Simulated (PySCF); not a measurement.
# cis-3-hexene: NMR shifts, electronic excitations and K edges in gas and solvents, part 2 of 2

PySCF 2.14.0. Atoms count from 0. The steps go on from the part before.

## Step 5: Excited states and response: PBE0/def2-SVPD

The job: settings as JSON, then the geometry in Å.

```
{"job": {"kind": "uv", "xc": "PBE0", "basis": "def2-SVPD", "dynamic": true, "nstates": 6, "ntriplets": 0}, "charge": 0, "multiplicity": 1}
C     -2.720725    -0.330075     0.341402
C     -1.512241     0.076682    -0.498083
C     -0.576147     0.984009     0.239024
C      0.687921     0.735340     0.604681
C      1.494063    -0.497660     0.334858
C      2.669043    -0.237093    -0.604608
H     -2.409499    -0.902735     1.228578
H     -3.274618     0.553207     0.697796
H     -3.420906    -0.951744    -0.237479
H     -0.984562    -0.822471    -0.852104
H     -1.866745     0.597503    -1.405777
H     -0.999984     1.955974     0.523432
H      1.220160     1.528576     1.145436
H      0.857842    -1.296389    -0.076871
H      1.881913    -0.883097     1.294885
H      2.316593     0.101225    -1.591199
H      3.332815     0.546860    -0.206179
H      3.274982    -1.144417    -0.751432
```

Method: TDDFT PBE0/def2-SVPD, vertical, gas phase, core orbitals frozen in the response.

The log of the run:

```text
coarse grid: 13960 points
cycle   1  E = -235.3146087262  dE =  2.841e-01  |g| = 3.859e-01  |ddm| = 6.944e+00
cycle   2  E = -235.3097640474  dE =  4.845e-03  |g| = 4.208e-01  |ddm| = 1.667e+00
cycle   3  E = -235.3587794139  dE = -4.902e-02  |g| = 2.327e-02  |ddm| = 7.466e-01
cycle   4  E = -235.3588908862  dE = -1.115e-04  |g| = 1.040e-02  |ddm| = 9.583e-02
cycle   5  E = -235.3589148991  dE = -2.401e-05  |g| = 3.441e-03  |ddm| = 2.749e-02
cycle   6  E = -235.3589177066  dE = -2.807e-06  |g| = 2.585e-04  |ddm| = 7.902e-03
final grid: 131712 points
cycle   7  E = -235.3950744026  dE = -3.585e-05  |g| = 7.896e-03  |ddm| = 1.637e-01
cycle   8  E = -235.3950701507  dE =  4.252e-06  |g| = 8.875e-03  |ddm| = 3.288e-02
cycle   9  E = -235.3950915095  dE = -2.136e-05  |g| = 3.244e-04  |ddm| = 1.535e-02
cycle  10  E = -235.3950915310  dE = -2.150e-08  |g| = 1.522e-04  |ddm| = 1.060e-03
cycle  11  E = -235.3950915359  dE = -4.894e-09  |g| = 6.319e-05  |ddm| = 4.032e-04
cycle  12  E = -235.3950915369  dE = -9.596e-10  |g| = 2.035e-05  |ddm| = 1.405e-04
converged SCF energy = -235.3950915369

Static polarisability (au): isotropic 77.499, principal 64.623 68.790 99.083

Singlet excitations
state   eV       nm        f      main configurations
  1   6.5832    188.3   0.14906   H->L 0.63, H->L+1 0.36
  2   7.0234    176.5   0.14773   H->L+3 0.53, H->L+1 0.24, H->L 0.19
  3   7.2739    170.5   0.00660   H->L+2 0.98
  4   7.3430    168.8   0.26191   H->L+3 0.46, H->L+1 0.34, H->L 0.15
  5   7.6178    162.8   0.00295   H->L+4 0.98
  6   7.7155    160.7   0.00002   H-1->L 0.88
```

Wall time 27 s (1 thread of Arm Neoverse V2, shared host); peak memory 0.9 GiB.

Frontier orbitals and where they lie:

| orbital | eV | atoms |
| --- | --- | --- |
| HOMO−3 | -9.51 | C1 15 %, C0 14 %, C4 12 % |
| HOMO−2 | -9.46 | C4 13 %, C5 11 %, C1 10 % |
| HOMO−1 | -8.88 | C4 14 %, C1 14 %, C3 14 % |
| HOMO | -6.95 | C3 34 %, C2 34 %, C1 6 % |
| LUMO | 0.39 | C2 21 %, C3 21 %, C5 7 % |
| LUMO+1 | 1.03 | C3 17 %, C2 17 %, C0 8 % |
| LUMO+2 | 1.25 | C0 18 %, C5 18 %, H7 8 % |

With each of the 6 states as a Gaussian band of 0.4 eV half-width at 1/e, the curve within the window shown has maxima at 172 nm (ε 15,000) L/(mol cm). Beyond the last state computed it falls off for lack of states. The curve at chosen wavelengths:

nm, ε (L/mol/cm) and a bar:
```
      155        694 
      157       1523 ##
      159       2919 #####
      161       4933 #########
      163       7428 ##############
      165      10074 ###################
      167      12443 ########################
      170      14698 #############################
      172      15131 ##############################
      174      14818 #############################
      176      14004 ############################
      178      12958 #########################
      180      11892 #######################
      182      10917 #####################
      184      10048 ###################
      186       9234 ##################
      188       8403 ################
      190       7504 ##############
      192       6522 ############
      195       4966 #########
      197       3954 #######
      199       3031 #####
      201       2236 ###
      203       1590 ##
      205       1090 #
      207        723
```

Ground-state properties from the same run:

| property | computed | measured |
| --- | --- | --- |
| dipole moment (D) | 0.31 | 0.34 |
| polarisability (Å³) | 11.48 | – |
| HOMO–LUMO gap (eV) | 7.34 | – |
| −ε(HOMO) (eV) | 6.95 | – |
| C6 with itself (au) | 2458 | – |

Measured: unstated (gas or solution; conformer average); Muller, Mokrushina, Arlt, J. Chem. Eng. Data 57 (2012) 1231, supporting information.

## Step 6: Excited states and response: PBE0/def2-SVPD in chloroform

Settings changed since step 5:

```diff
@@ -1,2 +1,2 @@
-{"job": {"kind": "uv", "xc": "PBE0", "basis": "def2-SVPD", "dynamic": true, "nstates": 6, "ntriplets": 0}, "charge": 0, "multiplicity": 1}
+{"job": {"kind": "uv", "xc": "PBE0", "basis": "def2-SVPD", "solvent": "chloroform", "nstates": 6, "ntriplets": 0}, "charge": 0, "multiplicity": 1}
 C     -2.720725    -0.330075     0.341402
```

Method: TDDFT PBE0/def2-SVPD, vertical, IEF-PCM chloroform (non-equilibrium linear response), core orbitals frozen in the response.

The log of the run:

```text
coarse grid: 13960 points
cycle   1  E = -235.3181227425  dE =  2.810e-01  |g| = 3.788e-01  |ddm| = 6.976e+00
cycle   2  E = -235.3164767057  dE =  1.646e-03  |g| = 3.995e-01  |ddm| = 1.614e+00
cycle   3  E = -235.3605787917  dE = -4.410e-02  |g| = 2.082e-02  |ddm| = 7.063e-01
cycle   4  E = -235.3606664239  dE = -8.763e-05  |g| = 9.512e-03  |ddm| = 8.207e-02
cycle   5  E = -235.3606862041  dE = -1.978e-05  |g| = 3.273e-03  |ddm| = 2.756e-02
cycle   6  E = -235.3606888280  dE = -2.624e-06  |g| = 2.086e-04  |ddm| = 8.695e-03
final grid: 131712 points
cycle   7  E = -235.3968331862  dE = -3.651e-05  |g| = 7.794e-03  |ddm| = 1.642e-01
cycle   8  E = -235.3968302026  dE =  2.984e-06  |g| = 8.526e-03  |ddm| = 3.239e-02
cycle   9  E = -235.3968499149  dE = -1.971e-05  |g| = 2.899e-04  |ddm| = 1.458e-02
cycle  10  E = -235.3968499316  dE = -1.664e-08  |g| = 1.423e-04  |ddm| = 9.656e-04
cycle  11  E = -235.3968499363  dE = -4.724e-09  |g| = 4.393e-05  |ddm| = 4.083e-04
cycle  12  E = -235.3968499367  dE = -4.162e-10  |g| = 1.925e-05  |ddm| = 1.116e-04
converged SCF energy = -235.3968499367

Static polarisability (au): isotropic 95.346, principal 81.041 86.182 118.815

Singlet excitations
state   eV       nm        f      main configurations
  1   6.6069    187.7   0.26556   H->L 0.69, H->L+1 0.29
  2   6.9922    177.3   0.27768   H->L+1 0.48, H->L+3 0.24, H->L 0.24
  3   7.3612    168.4   0.09014   H->L+3 0.42, H->L+2 0.42, H->L+1 0.11
  4   7.3637    168.4   0.07102   H->L+2 0.56, H->L+3 0.32
  5   7.6544    162.0   0.00009   H-1->L 0.90
  6   7.6834    161.4   0.00483   H->L+4 0.98
```

It took 24 s on 1 thread of Arm Neoverse V2, shared host; peak memory 1.1 GiB.

This run: HOMO -6.95 eV, LUMO 0.44 eV; lowest singlet 6.61 eV.

## Step 7: TDDFT and polarisability: PBE0/def2-SVPD in methanol

Settings changed since step 6:

```diff
@@ -1,2 +1,2 @@
-{"job": {"kind": "uv", "xc": "PBE0", "basis": "def2-SVPD", "solvent": "chloroform", "nstates": 6, "ntriplets": 0}, "charge": 0, "multiplicity": 1}
+{"job": {"kind": "uv", "xc": "PBE0", "basis": "def2-SVPD", "solvent": "methanol", "nstates": 6, "ntriplets": 0}, "charge": 0, "multiplicity": 1}
 C     -2.720725    -0.330075     0.341402
```

Level: TDDFT PBE0/def2-SVPD, vertical, IEF-PCM methanol (non-equilibrium linear response), core orbitals frozen in the response.

The log of the run:

```text
coarse grid: 13960 points
cycle   1  E = -235.3194490692  dE =  2.798e-01  |g| = 3.763e-01  |ddm| = 6.987e+00
cycle   2  E = -235.3188824272  dE =  5.666e-04  |g| = 3.922e-01  |ddm| = 1.613e+00
cycle   3  E = -235.3613204868  dE = -4.244e-02  |g| = 2.034e-02  |ddm| = 6.959e-01
cycle   4  E = -235.3614029249  dE = -8.244e-05  |g| = 9.594e-03  |ddm| = 7.898e-02
cycle   5  E = -235.3614233947  dE = -2.047e-05  |g| = 3.233e-03  |ddm| = 2.910e-02
cycle   6  E = -235.3614260046  dE = -2.610e-06  |g| = 1.994e-04  |ddm| = 8.932e-03
final grid: 131712 points
cycle   7  E = -235.3975654911  dE = -3.676e-05  |g| = 7.759e-03  |ddm| = 1.644e-01
cycle   8  E = -235.3975629453  dE =  2.546e-06  |g| = 8.406e-03  |ddm| = 3.226e-02
cycle   9  E = -235.3975820825  dE = -1.914e-05  |g| = 2.900e-04  |ddm| = 1.432e-02
cycle  10  E = -235.3975820990  dE = -1.651e-08  |g| = 1.466e-04  |ddm| = 9.859e-04
cycle  11  E = -235.3975821042  dE = -5.172e-09  |g| = 4.064e-05  |ddm| = 4.222e-04
cycle  12  E = -235.3975821045  dE = -3.469e-10  |g| = 1.906e-05  |ddm| = 1.055e-04
converged SCF energy = -235.3975821045

Static polarisability (au): isotropic 103.865, principal 90.034 95.013 126.548

Singlet excitations
state   eV       nm        f      main configurations
  1   6.6503    186.4   0.25248   H->L 0.66, H->L+1 0.33
  2   7.0227    176.5   0.28336   H->L+1 0.47, H->L 0.27, H->L+3 0.22
  3   7.4068    167.4   0.01054   H->L+2 0.95
  4   7.4137    167.2   0.13425   H->L+3 0.75, H->L+1 0.16
  5   7.6331    162.4   0.00002   H-1->L 0.90
  6   7.7227    160.5   0.00513   H->L+4 0.98
```

It took 24 s on 1 thread of Arm Neoverse V2, shared host; peak memory 0.97 GiB.

Key values: HOMO -6.97 eV, LUMO 0.44 eV; lowest singlet 6.65 eV.

## Step 8: Core excitations: BHandHLYP/aug-pcX-1+pcseg-1

Settings changed since step 7:

```diff
@@ -1,2 +1,2 @@
-{"job": {"kind": "uv", "xc": "PBE0", "basis": "def2-SVPD", "solvent": "methanol", "nstates": 6, "ntriplets": 0}, "charge": 0, "multiplicity": 1}
+{"job": {"kind": "xas", "xc": "BHandHLYP", "basis": {"default": "aug-pcX-1", "H": "pcseg-1"}}, "charge": 0, "multiplicity": 1}
 C     -2.720725    -0.330075     0.341402
```

Method: core-valence-separated TDA BHandHLYP/aug-pcX-1 H:pcseg-1, K edges, non-relativistic, gas phase.

The log of the run:

```text
coarse grid: 13960 points
cycle   1  E = -235.5820394216  dE =  4.991e-01  |g| = 3.187e-01  |ddm| = 4.978e+00
cycle   2  E = -235.6024931271  dE = -2.045e-02  |g| = 1.956e-01  |ddm| = 7.715e-01
cycle   3  E = -235.6120529270  dE = -9.560e-03  |g| = 4.410e-02  |ddm| = 3.316e-01
cycle   4  E = -235.6125775262  dE = -5.246e-04  |g| = 5.301e-03  |ddm| = 7.784e-02
cycle   5  E = -235.6125834558  dE = -5.930e-06  |g| = 2.117e-03  |ddm| = 1.092e-02
final grid: 131712 points
cycle   6  E = -235.6570936924  dE = -7.638e-05  |g| = 4.094e-03  |ddm| = 5.012e-02
cycle   7  E = -235.6570946548  dE = -9.624e-07  |g| = 3.358e-03  |ddm| = 9.917e-03
cycle   8  E = -235.6570974188  dE = -2.764e-06  |g| = 1.861e-04  |ddm| = 4.694e-03
cycle   9  E = -235.6570974265  dE = -7.728e-09  |g| = 7.330e-05  |ddm| = 4.113e-04
cycle  10  E = -235.6570974278  dE = -1.294e-09  |g| = 2.374e-05  |ddm| = 1.074e-04
cycle  11  E = -235.6570974280  dE = -1.394e-10  |g| = 6.452e-06  |ddm| = 3.890e-05
converged SCF energy = -235.6570974280

C K edge
   eV          f      from atoms
  282.843   0.00049   C3 C2
  282.849   0.12317   C2 C3
  285.288   0.00769   C0
  285.289   0.00648   C5
  285.533   0.00606   C4 C1
  285.535   0.01745   C1 C4
  285.614   0.00514   C3 C2
  285.641   0.02995   C2 C3
  285.995   0.02404   C0
  285.998   0.02633   C5
  286.066   0.01299   C4
  286.079   0.01112   C1
  286.102   0.03111   C5
  286.103   0.03178   C0
  286.175   0.01347   C1
  286.181   0.01081   C4
  286.466   0.00642   C5
  286.473   0.00607   C0
  286.590   0.00219   C2 C3
  286.610   0.00011   C3 C2
  286.706   0.00823   C5
  286.706   0.00708   C0
  286.728   0.00148   C1
  286.733   0.00088   C4
  286.797   0.00023   C3 C2
  286.815   0.00164   C2 C3
  286.939   0.00012   C3 C2
  286.955   0.00105   C2 C3
```

It took 19 s on 1 thread of Arm Neoverse V2, shared host; peak memory 1 GiB.

## Step 9: Side by side: NMR shifts

Shifts (ppm), means over like atoms, with basis size and wall time:

| run | C2 | C1 | C0 | H11 | H9 | H6 | functions | time |
| --- | --- | --- | --- | --- | --- | --- | --- | --- |
| PBE0/pcSseg-1 in chloroform | 140.4 | 24.0 | 16.8 | 5.65 | 2.07 | 0.95 | 162 | 15 s |
| PBE0/pcSseg-1 in methanol | 140.9 | 24.2 | 16.9 | 5.68 | 2.09 | 0.95 | 162 | 14 s |

The continuum's effect on the ground state:

| solvent | ε | polarisation energy (Eh) | μ (D) |
| --- | --- | --- | --- |
| chloroform | 4.71 | -0.0018 | 0.36 |
| methanol | 32.61 | -0.0026 | 0.40 |

## Step 10: Side by side: electronic excitations

Excitations and ground-state properties, with basis size and wall time:

| run | lowest singlet (eV) | brightest (eV) | f | gap (eV) | α (Å³) | μ (D) | functions | time |
| --- | --- | --- | --- | --- | --- | --- | --- | --- |
| PBE0/def2-SVPD | 6.58 | 7.34 | 0.262 | 7.34 | 11.48 | 0.31 | 216 | 27 s |
| PBE0/def2-SVPD in chloroform | 6.61 | 6.99 | 0.278 | 7.39 | 14.13 | 0.40 | 216 | 24 s |
| PBE0/def2-SVPD in methanol | 6.65 | 7.02 | 0.283 | 7.41 | 15.39 | 0.45 | 216 | 24 s |

The continuum's effect on the ground state:

| solvent | ε | polarisation energy (Eh) | μ (D) |
| --- | --- | --- | --- |
| chloroform | 4.71 | -0.0019 | 0.40 |
| methanol | 32.61 | -0.0027 | 0.45 |

## Step 11: Outcome

What follows sums up all 2 parts.

```
                                                                           quantity                                                  value
                                                                        point group                                                     C2
                                               rotational constants (main isotopes)                                   8.34, 1.54, 1.46 GHz
¹³C shifts against TMS (PBE0/pcSseg-1, chloroform, means over atoms taken as alike)                                  140.4, 24.0, 16.8 ppm
 ¹H shifts against TMS (PBE0/pcSseg-1, chloroform, means over atoms taken as alike)                                   5.65, 2.07, 0.95 ppm
                                                    lowest singlet (PBE0/def2-SVPD)                            6.58 eV (188 nm), f = 0.149
                                           brightest single state of those computed                            state 4, 7.34 eV, f = 0.262
                                                                           C K edge  first line 282.84 eV, strongest 282.85 eV (f = 0.123)
                                                           range of the shift of C2                                     140.4 to 140.9 ppm
                                                        range of the lowest singlet                                        6.58 to 6.65 eV
```

**Reading.** C2, C3 (mean) (alkene CH) lies farthest downfield among carbon, at 140.4 ppm; the olefinic region. At PBE0/pcSseg-1: The widest tensor belongs to C2, C3: span 216 ppm, with a paramagnetic part of -213 ppm. The lowest singlet, at 6.58 eV, is HOMO→LUMO 0.63, HOMO→LUMO+1 0.36 and is bright; of the 6 states computed, the strongest absorption comes from state 4 at 7.34 eV. States above −ε(HOMO) lie where TDDFT describes them poorly and they hang on the basis; the brightest is among them. The dipole moment, 0.31 D, compares with 0.34 D measured (one conformer here). Absolute edge energies from this method are off by several eV; spacings are better. In ppm, C2 (with its like atoms) moves most: its shift spreads over 0.5 ppm, from 140.4 (PBE0/pcSseg-1 in chloroform) to 140.9 (PBE0/pcSseg-1 in methanol). Part of that comes from the computed reference. The continuum holds electrostatics alone: no hydrogen bonds to the solvent, and the gas-phase geometry is kept.
